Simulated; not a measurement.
**AlBH₂ (triplet): inputs that go wrong at distance Al2–H4 = 1.751 Å**

3 inputs are run for AlBH₂ (triplet) as typed; the log has to tell whether the result can be used and what must change.

Computed with an electronic-structure code, Gaussian basis. Level: the settings change from run to run.

**1. The geometry**

The geometry derives from a PBE0/def2-TZVP stationary point (not a proven minimum). One bond is set to the value named and the two fragments are kept rigid.

4 atoms, charge 0, spin multiplicity 3.

Atoms are counted from 1 here; the program's logs count them from 0.

Bond lengths: B1–Al2 2.079 Å, Al2–H3 1.585 Å, Al2–H4 1.751 Å. Angles: B1–Al2–H3 117.0°, B1–Al2–H4 117.0°, H3–Al2–H4 125.9°.

**2. Try 1**

The input, in.yaml:

```yaml
crystal:
  periodic: [false, false, false]
  atoms:
    - {symbol: B, position_ang: [0.000000, -0.003752, 1.553035]}
    - {symbol: Al, position_ang: [0.000000, -0.003752, -0.526293]}
    - {symbol: H, position_ang: [0.000000, -1.415079, -1.246800]}
    - {symbol: H, position_ang: [0.000000, 1.555774, -1.322458]}
basis:
  gaussian: {orbitals: 6-31G}
magnetization: {spin_polarized: false, initial_magnetization: 2}
correlation: {method: sc_nevpt2, electrons: outside_noble_gas, active_space: {window: {electrons: 2, orbitals: 7}}}
scf: {lower_state_search: light}
output: {forces: true}
```

On the command line:

```sh
> dft run in.yaml --threads 1 --pin off --events-out ev --progress --plain --max-ram 2393MiB
```

The program printed:

```text
Functional definition: HF
  name "HF"
  cite "Fock, Z. Phys. 61, 126 (1930) doi:10.1007/BF01340294"
  parent pbe
  exchange = exact_x
  correlation = 0
328 factors; integrals over basis functions are off by at most 1.5e-4 eV
mean field evaluation 1: about -7279.0111 eV, gradient 9.1e0 eV
mean field evaluation 2: about -7279.0457 eV, gradient 9.2e0 eV
mean field evaluation 4: about -7280.7516 eV, gradient 2.3e0 eV
mean field evaluation 8: about -7280.9667 eV, gradient 1.4e-1 eV
mean field evaluation 16: about -7279.6442 eV, gradient 6.1e0 eV
mean field evaluation 32: about -7280.9274 eV, gradient 1.1e0 eV
mean field -7280.96694011 eV, -267.5705998324 hartree, gradient 1.9e-6 eV, S^2 2.000000; 6 other end points of the search recorded, 0 dependent functions left out
reference -7280.96694011 eV, -267.5705998324 hartree; 11, 9 occupied and 15, 17 virtual orbitals, 328 factors
state -7281.07156837 eV, -267.5744448502 hartree
state -7281.07156837 eV, -267.5744448502 hartree; corrected -7282.54959834 eV, -267.6287614498 hartree
WARN: 1 active orbitals are nearly empty or full. The corrections depend on them more than the energy does, and are more stable in an active space without them
the calculation of the forces begins
Error: an active orbital is full or empty, and SC-NEVPT2 has no forces then: leave it out of the active space
```

It took 1.1 s on 1 thread of Arm Neoverse V1, shared host.

**Diagnosis.** The run stopped with an error. It says: «an active orbital is full or empty, and SC-NEVPT2 has no forces then: leave it out of the active space». Cure: drop the forces, or choose an active space whose orbitals are all partly filled.

**3. Try 2**

The input, in.yaml:

```yaml
crystal:
  periodic: [false, false, false]
  atoms:
    - {symbol: B, position_ang: [0.000000, -0.003752, 1.553035]}
    - {symbol: Al, position_ang: [0.000000, -0.003752, -0.526293]}
    - {symbol: H, position_ang: [0.000000, -1.415079, -1.246800]}
    - {symbol: H, position_ang: [0.000000, 1.555774, -1.322458]}
basis:
  gaussian: {orbitals: 6-31G}
magnetization: {spin_polarized: false, initial_magnetization: 2}
correlation: {method: sc_nevpt2, electrons: outside_noble_gas}
accuracy: high
```

Launched as before.

The program printed:

```text
Error: this correlation method needs an active space: name one as the reference
```

Wall time 0.03 s (1 thread of Arm Neoverse V1, shared host).

Diagnosis: The run was refused. This method needs an active space and has none. To mend it, add an active_space block.

**4. Try 3**

The input, in.yaml:

```yaml
crystal:
  periodic: [false, false, false]
  atoms:
    - {symbol: B, position_ang: [0.000000, -0.003752, 1.553035]}
    - {symbol: Al, position_ang: [0.000000, -0.003752, -0.526293]}
    - {symbol: H, position_ang: [0.000000, -1.415079, -1.246800]}
    - {symbol: H, position_ang: [0.000000, 1.555774, -1.322458]}
basis:
  gaussian: {orbitals: 6-31G}
magnetization: {spin_polarized: false, initial_magnetization: 2}
correlation: {method: fic_mrcisd_q_relaxed, electrons: valence, active_space: {window: {electrons: 6, orbitals: 5}, states: [{multiplicity: 3, weights: [1, 1, 1, 1]}]}}
```

Same command.

The program printed:

```text
Functional definition: HF
  name "HF"
  cite "Fock, Z. Phys. 61, 126 (1930) doi:10.1007/BF01340294"
  parent pbe
  exchange = exact_x
  correlation = 0
573 factors; integrals over basis functions are off by at most 1.6e-7 eV
mean field evaluation 1: about -7279.0453 eV, gradient 9.2e0 eV
mean field evaluation 2: about -7279.0508 eV, gradient 9.2e0 eV
mean field evaluation 4: about -7280.7552 eV, gradient 2.3e0 eV
mean field evaluation 8: about -7280.9668 eV, gradient 1.2e-1 eV
mean field evaluation 16: about -7280.4809 eV, gradient 2.1e-2 eV
mean field evaluation 32: about -7280.9669 eV, gradient 1.0e-1 eV
mean field -7280.96703775 eV, -267.5706034208 hartree, gradient 4.4e-6 eV, S^2 2.000000; 6 other end points of the search recorded, 0 dependent functions left out
[... 1 line left out ...]
state -7281.13783653 eV, -267.5768801601 hartree
state -7280.64547202 eV, -267.5587860981 hartree
state -7279.41592779 eV, -267.5136011810 hartree
state -7274.59639471 eV, -267.3364866072 hartree
contracted CI cycle   1: correlation 0.00000000 eV, 0.0000000000 hartree, residual 8.76e0 eV
contracted CI cycle   2: correlation -1.94009031 eV, -0.0712970038 hartree, residual 1.87e0 eV
contracted CI cycle   3: correlation -2.06650501 eV, -0.0759426586 hartree, residual 7.04e-1 eV
contracted CI cycle   4: correlation -2.08063696 eV, -0.0764619979 hartree, residual 2.90e-1 eV
contracted CI cycle   5: correlation -2.08363928 eV, -0.0765723311 hartree, residual 1.17e-1 eV
contracted CI cycle   6: correlation -2.08410850 eV, -0.0765895746 hartree, residual 5.91e-2 eV
contracted CI cycle   7: correlation -2.08421373 eV, -0.0765934419 hartree, residual 2.41e-2 eV
contracted CI cycle   8: correlation -2.08422989 eV, -0.0765940356 hartree, residual 8.80e-3 eV
contracted CI cycle   9: correlation -2.08423190 eV, -0.0765941096 hartree, residual 3.04e-3 eV
contracted CI cycle  10: correlation -2.08423220 eV, -0.0765941204 hartree, residual 1.15e-3 eV
state -7281.13783653 eV, -267.5768801601 hartree; corrected -7283.37779907 eV, -267.6591972651 hartree
contracted CI cycle   1: correlation 0.00000000 eV, 0.0000000000 hartree, residual 8.58e0 eV
contracted CI cycle   2: correlation -1.83169126 eV, -0.0673134124 hartree, residual 1.78e0 eV
contracted CI cycle   3: correlation -1.93161328 eV, -0.0709854789 hartree, residual 6.35e-1 eV
contracted CI cycle   4: correlation -1.94214665 eV, -0.0713725728 hartree, residual 2.26e-1 eV
contracted CI cycle   5: correlation -1.94363966 eV, -0.0714274400 hartree, residual 7.33e-2 eV
contracted CI cycle   6: correlation -1.94379543 eV, -0.0714331646 hartree, residual 2.89e-2 eV
contracted CI cycle   7: correlation -1.94381940 eV, -0.0714340454 hartree, residual 1.13e-2 eV
contracted CI cycle   8: correlation -1.94382327 eV, -0.0714341875 hartree, residual 4.73e-3 eV
contracted CI cycle   9: correlation -1.94382395 eV, -0.0714342125 hartree, residual 1.86e-3 eV
contracted CI cycle  10: correlation -1.94382406 eV, -0.0714342167 hartree, residual 7.51e-4 eV
state -7280.64547202 eV, -267.5587860981 hartree; corrected -7282.71488946 eV, -267.6348357862 hartree
contracted CI cycle   1: correlation -0.00000000 eV, -0.0000000000 hartree, residual 8.66e0 eV
contracted CI cycle   2: correlation -1.97132716 eV, -0.0724449369 hartree, residual 2.01e0 eV
contracted CI cycle   3: correlation -2.10012809 eV, -0.0771782837 hartree, residual 8.38e-1 eV
contracted CI cycle   4: correlation -2.12073361 eV, -0.0779355227 hartree, residual 2.92e-1 eV
contracted CI cycle   5: correlation -2.12369099 eV, -0.0780442044 hartree, residual 1.30e-1 eV
contracted CI cycle   6: correlation -2.12422438 eV, -0.0780638063 hartree, residual 6.15e-2 eV
contracted CI cycle   7: correlation -2.12434912 eV, -0.0780683903 hartree, residual 2.82e-2 eV
contracted CI cycle   8: correlation -2.12438741 eV, -0.0780697975 hartree, residual 2.30e-2 eV
contracted CI cycle   9: correlation -2.12416887 eV, -0.0780617661 hartree, residual 1.56e-1 eV
[... 256 lines left out ...]
contracted CI cycle 252: correlation 3.01866200 eV, 0.1109337825 hartree, residual 1.21e1 eV
contracted CI cycle 253: correlation -3.39722145 eV, -0.1248455854 hartree, residual 5.94e-1 eV
contracted CI cycle 254: correlation 3.01866200 eV, 0.1109337825 hartree, residual 1.21e1 eV
contracted CI cycle 255: correlation -3.39722145 eV, -0.1248455854 hartree, residual 5.94e-1 eV
contracted CI cycle 256: correlation 3.01866200 eV, 0.1109337825 hartree, residual 1.21e1 eV
contracted CI cycle 257: correlation -3.39722145 eV, -0.1248455854 hartree, residual 5.94e-1 eV
contracted CI cycle 258: correlation 3.01866200 eV, 0.1109337825 hartree, residual 1.21e1 eV
contracted CI cycle 259: correlation -3.39722145 eV, -0.1248455854 hartree, residual 5.94e-1 eV
contracted CI cycle 260: correlation 3.01866200 eV, 0.1109337825 hartree, residual 1.21e1 eV
contracted CI cycle 261: correlation -3.39722145 eV, -0.1248455854 hartree, residual 5.94e-1 eV
contracted CI cycle 262: correlation 3.01866200 eV, 0.1109337825 hartree, residual 1.21e1 eV
contracted CI cycle 263: correlation -3.39722145 eV, -0.1248455854 hartree, residual 5.94e-1 eV
contracted CI cycle 264: correlation 3.01866200 eV, 0.1109337825 hartree, residual 1.21e1 eV
contracted CI cycle 265: correlation -3.39722145 eV, -0.1248455854 hartree, residual 5.94e-1 eV
contracted CI cycle 266: correlation 3.01866200 eV, 0.1109337825 hartree, residual 1.21e1 eV
contracted CI cycle 267: correlation -3.39722145 eV, -0.1248455854 hartree, residual 5.94e-1 eV
contracted CI cycle 268: correlation 3.01866200 eV, 0.1109337825 hartree, residual 1.21e1 eV
contracted CI cycle 269: correlation -3.39722145 eV, -0.1248455854 hartree, residual 5.94e-1 eV
contracted CI cycle 270: correlation 3.01866200 eV, 0.1109337825 hartree, residual 1.21e1 eV
contracted CI cycle 271: correlation -3.39722145 eV, -0.1248455854 hartree, residual 5.94e-1 eV
contracted CI cycle 272: correlation 3.01866200 eV, 0.1109337825 hartree, residual 1.21e1 eV
contracted CI cycle 273: correlation -3.39722145 eV, -0.1248455854 hartree, residual 5.94e-1 eV
contracted CI cycle 274: correlation 3.01866200 eV, 0.1109337825 hartree, residual 1.21e1 eV
contracted CI cycle 275: correlation -3.39722145 eV, -0.1248455854 hartree, residual 5.94e-1 eV
contracted CI cycle 276: correlation 3.01866200 eV, 0.1109337825 hartree, residual 1.21e1 eV
contracted CI cycle 277: correlation -3.39722145 eV, -0.1248455854 hartree, residual 5.94e-1 eV
contracted CI cycle 278: correlation 3.01866200 eV, 0.1109337825 hartree, residual 1.21e1 eV
contracted CI cycle 279: correlation -3.39722145 eV, -0.1248455854 hartree, residual 5.94e-1 eV
contracted CI cycle 280: correlation 3.01866200 eV, 0.1109337825 hartree, residual 1.21e1 eV
contracted CI cycle 281: correlation -3.39722145 eV, -0.1248455854 hartree, residual 5.94e-1 eV
contracted CI cycle 282: correlation 3.01866200 eV, 0.1109337825 hartree, residual 1.21e1 eV
contracted CI cycle 283: correlation -3.39722145 eV, -0.1248455854 hartree, residual 5.94e-1 eV
contracted CI cycle 284: correlation 3.01866200 eV, 0.1109337825 hartree, residual 1.21e1 eV
contracted CI cycle 285: correlation -3.39722145 eV, -0.1248455854 hartree, residual 5.94e-1 eV
contracted CI cycle 286: correlation 3.01866200 eV, 0.1109337825 hartree, residual 1.21e1 eV
contracted CI cycle 287: correlation -3.39722145 eV, -0.1248455854 hartree, residual 5.94e-1 eV
contracted CI cycle 288: correlation 3.01866200 eV, 0.1109337825 hartree, residual 1.21e1 eV
contracted CI cycle 289: correlation -3.39722145 eV, -0.1248455854 hartree, residual 5.94e-1 eV
contracted CI cycle 290: correlation 3.01866200 eV, 0.1109337825 hartree, residual 1.21e1 eV
contracted CI cycle 291: correlation -3.39722145 eV, -0.1248455854 hartree, residual 5.94e-1 eV
contracted CI cycle 292: correlation 3.01866200 eV, 0.1109337825 hartree, residual 1.21e1 eV
contracted CI cycle 293: correlation -3.39722145 eV, -0.1248455854 hartree, residual 5.94e-1 eV
contracted CI cycle 294: correlation 3.01866200 eV, 0.1109337825 hartree, residual 1.21e1 eV
contracted CI cycle 295: correlation -3.39722145 eV, -0.1248455854 hartree, residual 5.94e-1 eV
contracted CI cycle 296: correlation 3.01866200 eV, 0.1109337825 hartree, residual 1.21e1 eV
contracted CI cycle 297: correlation -3.39722145 eV, -0.1248455854 hartree, residual 5.94e-1 eV
contracted CI cycle 298: correlation 3.01866200 eV, 0.1109337825 hartree, residual 1.21e1 eV
contracted CI cycle 299: correlation -3.39722145 eV, -0.1248455854 hartree, residual 5.94e-1 eV
contracted CI cycle 300: correlation 3.01866200 eV, 0.1109337825 hartree, residual 1.21e1 eV
state -7274.59639471 eV, -267.3364866072 hartree; corrected -7269.41508967 eV, -267.1460771588 hartree
WARN: the results are in doubt because the states' residual is 1.2e1 eV, above 1.4e-3 eV
Total energy: -7279.30677637 eV, -267.5095899402 hartree
In doubt: the states' residual is 1.2e1 eV, above 1.4e-3 eV
```

It took 4.3 s on 1 thread of Arm Neoverse V1, shared host.

**Diagnosis.** The run did not converge.

**5. How the runs ended**

| try | level | ended | cause | time |
| --- | --- | --- | --- | --- |
| 1 | NEVPT2(2,7)/6-31G | stopped by an error | an active orbital is full or empty, and SC-NEVPT2 has no forces then: leave it out of the active space | 1.1 s |
| 2 | 'sc_nevpt2'/6-31G | refused | this method needs an active space and has none | 0.03 s |
| 3 | MRCISD+Q(relaxed)(6,5)/6-31G | not converged | see the log | 4.3 s |

1 stopped by an error, 1 refused, 1 not converged.
